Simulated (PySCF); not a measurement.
C$_{2}$H$_{4}$Cl, charge -1, singlet, at the geometry of the source list (in this run its highest filled SCF level lies above zero, so its values depend strongly on the basis, on diffuse functions most of all); SVWN5/3-21G (PySCF).

Input for PySCF:
```python
from pyscf import gto, scf, dft

mol = gto.M(
    atom='''
C    -0.52440100    0.29802200    0.00000000
C     0.98142600    0.13821800    0.00000000
Cl   -1.34795400   -1.28958400    0.00000000
H    -0.86938000    0.83203500    0.88524800
H    -0.86938000    0.83203500   -0.88524800
H     1.31484500   -0.40536400    0.88539800
H     1.31484500   -0.40536400   -0.88539800
''',
    basis='3-21g',
    charge=-1,
    verbose=4,
)

mf = dft.RKS(mol)
mf.xc = 'lda,vwn'
mf.kernel()
mf.analyze()
```

What the program printed (banner, timings and long lists left out):

```
PySCF version 2.14.0

[INPUT] verbose = 4
[INPUT] num. atoms = 7
[INPUT] num. electrons = 34
[INPUT] charge = -1
[INPUT] spin (= nelec alpha-beta = 2S) = 0
[INPUT] symmetry False subgroup None
[INPUT] Mole.unit = angstrom
[INPUT] Symbol           X                Y                Z      unit          X                Y                Z       unit  Magmom
[INPUT]  1 C     -0.524401000000   0.298022000000   0.000000000000 AA   -0.990974269448   0.563179959095   0.000000000000 Bohr   0.0
[INPUT]  2 C      0.981426000000   0.138218000000   0.000000000000 AA    1.854626351527   0.261194165485   0.000000000000 Bohr   0.0
[INPUT]  3 Cl    -1.347954000000  -1.289584000000   0.000000000000 AA   -2.547263888512  -2.436960574621   0.000000000000 Bohr   0.0
[INPUT]  4 H     -0.869380000000   0.832035000000   0.885248000000 AA   -1.642890098174   1.572318276052   1.672876272319 Bohr   0.0
[INPUT]  5 H     -0.869380000000   0.832035000000  -0.885248000000 AA   -1.642890098174   1.572318276052  -1.672876272319 Bohr   0.0
[INPUT]  6 H      1.314845000000  -0.405364000000   0.885398000000 AA    2.484696946254  -0.766026940758   1.673159731238 Bohr   0.0
[INPUT]  7 H      1.314845000000  -0.405364000000  -0.885398000000 AA    2.484696946254  -0.766026940758  -1.673159731238 Bohr   0.0

nuclear repulsion = 95.1764720493931
number of shells = 25
number of NR pGTOs = 69
number of NR cGTOs = 39
basis = 3-21g
ecp = {}

******** <class 'pyscf.dft.rks.RKS'> ********
method = RKS
initial guess = minao
damping factor = 0
level_shift factor = 0
DIIS = <class 'pyscf.scf.diis.CDIIS'>
diis_start_cycle = 1
diis_space = 8
diis_damp = 0
SCF conv_tol = 1e-09
SCF conv_tol_grad = None
SCF max_cycles = 50
direct_scf = True
direct_scf_tol = 1e-13
XC library pyscf.dft.libxc version 7.1.2
    S. Lehtola, C. Steigemann, M. J. T. Oliveira, and M. A. L. Marques,  SoftwareX 7, 1–5 (2018)
XC functionals = lda,vwn
    P. A. M. Dirac,  Math. Proc. Cambridge Philos. Soc. 26, 376 (1930)
    F. Bloch,  Z. Phys. 57, 545 (1929)
    S. H. Vosko, L. Wilk, and M. Nusair,  Can. J. Phys. 58, 1200 (1980)
radial grids:
    Treutler-Ahlrichs [JCP 102, 346 (1995); DOI:10.1063/1.469408] (M4) radial grids

becke partition: Becke, JCP 88, 2547 (1988); DOI:10.1063/1.454033
pruning grids: <function nwchem_prune>
grids dens level: 3
symmetrized grids: False
atomic radii adjust function: <function treutler_atomic_radii_adjust>
small_rho_cutoff = 0
Set gradient conv threshold to 3.16228e-05
Initial guess from minao.
tot grids = 86352
init E= -533.590308945264
  HOMO = -0.229550406085017  LUMO = -0.0255958839752046  gap/eV = 5.54989
cycle= 1 E= -533.743874657173  delta_E= -0.154  |g|= 0.627  |ddm|=  2.5
  HOMO = 0.250564951240703  LUMO = 0.317048616909025  gap/eV = 1.80911
cycle= 2 E= -533.090153839316  delta_E= 0.654  |g|= 1.33  |ddm|= 6.51
  HOMO = 0.121654885187857  LUMO = 0.302242294327904  gap/eV = 4.91403
cycle= 3 E= -533.800382099466  delta_E= -0.71  |g|= 0.436  |ddm|= 6.52
  HOMO = 0.11917812717026  LUMO = 0.253587124313633  gap/eV = 3.65746
cycle= 4 E= -533.861162057365  delta_E= -0.0608  |g|= 0.0647  |ddm|= 0.79
  HOMO = 0.133290146180579  LUMO = 0.254279405019731  gap/eV = 3.29229
cycle= 5 E= -533.862531487002  delta_E= -0.00137  |g|= 0.0382  |ddm|= 0.275
  HOMO = 0.131897717785025  LUMO = 0.253639973826308  gap/eV = 3.31278
cycle= 6 E= -533.862995840189  delta_E= -0.000464  |g|= 0.00624  |ddm|= 0.0726
  HOMO = 0.131575362780655  LUMO = 0.254205143906898  gap/eV = 3.33693
cycle= 7 E= -533.863006804948  delta_E= -1.1e-05  |g|= 0.00159  |ddm|= 0.0182
  HOMO = 0.131716101704072  LUMO = 0.254155422180665  gap/eV = 3.33174
cycle= 8 E= -533.863008006612  delta_E= -1.2e-06  |g|= 0.000247  |ddm|= 0.00543
  HOMO = 0.131747982639988  LUMO = 0.25415887159529  gap/eV = 3.33097
cycle= 9 E= -533.863008027532  delta_E= -2.09e-08  |g|= 3.92e-05  |ddm|= 0.000529
  HOMO = 0.131751361930196  LUMO = 0.254158801722152  gap/eV = 3.33088
cycle= 10 E= -533.8630080281  delta_E= -5.68e-10  |g|= 5.88e-06  |ddm|= 0.000105
  HOMO = 0.131753540052095  LUMO = 0.254158386216887  gap/eV = 3.33081
Extra cycle  E= -533.86300802801  delta_E= 9.05e-11  |g|= 1.74e-05  |ddm|= 6.16e-05
converged SCF energy = -533.86300802801
**** SCF Summaries ****
Total Energy =                        -533.863008028009631
Nuclear Repulsion Energy =              95.176472049393084
One-electron Energy =                 -934.348081575487981
Two-electron Energy =                  305.308601498085295
Two-electron Coulomb Energy =          343.825503477072971
DFT Exchange-Correlation Energy =      -38.516901978987654
HOMO-LUMO gap [eV] =                     3.330805519708858
**** MO energy ****
MO #1   energy= -99.3312940656376  occ= 2
MO #2   energy= -9.52718132527005  occ= 2
MO #3   energy= -9.41083205272181  occ= 2
MO #4   energy= -8.80639288403836  occ= 2
MO #5   energy= -6.68060479900992  occ= 2
MO #6   energy= -6.67095357091287  occ= 2
MO #7   energy= -6.67074333271162  occ= 2
MO #8   energy= -0.551062902320786 occ= 2
MO #9   energy= -0.393357837134636 occ= 2
MO #10  energy= -0.288782781982887 occ= 2
MO #11  energy= -0.18819364032245  occ= 2
MO #12  energy= -0.150482487731915 occ= 2
MO #13  energy= -0.104235907655041 occ= 2
MO #14  energy= -0.0635658766502281 occ= 2
MO #15  energy= -0.031254928903447 occ= 2
MO #16  energy= -0.0298987410403805 occ= 2
MO #17  energy= 0.131753540052095  occ= 2
MO #18  energy= 0.254158386216887  occ= 0
MO #19  energy= 0.318751198082483  occ= 0
MO #20  energy= 0.334472800952943  occ= 0
MO #21  energy= 0.365555263265067  occ= 0
MO #22  energy= 0.414556652075185  occ= 0
MO #23  energy= 0.461321909746202  occ= 0
MO #24  energy= 0.683996776561045  occ= 0
MO #25  energy= 0.752129800359849  occ= 0
 ** Mulliken pop on meta-lowdin orthogonal AOs  **
 ** Mulliken pop  **
pop of  0 C 1s            1.99921
pop of  0 C 2s            1.04698
pop of  0 C 3s            0.00086
pop of  0 C 2px           1.09701
pop of  0 C 2py           0.95950
pop of  0 C 2pz           1.11331
pop of  0 C 3px           0.00462
pop of  0 C 3py           0.00646
pop of  0 C 3pz           0.00249
pop of  1 C 1s            1.99928
pop of  1 C 2s            1.10849
pop of  1 C 3s            0.00376
pop of  1 C 2px           1.02532
pop of  1 C 2py           1.45238
pop of  1 C 2pz           1.02582
pop of  1 C 3px           0.00981
pop of  1 C 3py           0.01654
pop of  1 C 3pz           0.00355
pop of  2 Cl 1s           1.99999
pop of  2 Cl 2s           1.99939
pop of  2 Cl 3s           1.90333
pop of  2 Cl 4s           0.00621
pop of  2 Cl 2px          1.99968
pop of  2 Cl 2py          1.99960
pop of  2 Cl 2pz          1.99973
pop of  2 Cl 3px          1.89483
pop of  2 Cl 3py          1.55035
pop of  2 Cl 3pz          1.98416
pop of  2 Cl 4px          0.00382
pop of  2 Cl 4py          0.00732
pop of  2 Cl 4pz          0.00267
pop of  3 H 1s            0.90964
pop of  3 H 2s            0.00712
pop of  4 H 1s            0.90964
pop of  4 H 2s            0.00712
pop of  5 H 1s            0.96559
pop of  5 H 2s            0.00442
pop of  6 H 1s            0.96559
pop of  6 H 2s            0.00442
 ** Mulliken atomic charges  **
charge of    0C =     -0.23043
charge of    1C =     -0.64495
charge of    2Cl =     -0.35109
charge of    3H =      0.08324
charge of    4H =      0.08324
charge of    5H =      0.02999
charge of    6H =      0.02999

WARN: System has nonzero charge -1; the dipole moment is origin-dependent.
Location of origin: [0. 0. 0.]

Dipole moment(X, Y, Z, Debye): -0.38605,  1.77271,  0.00000
```
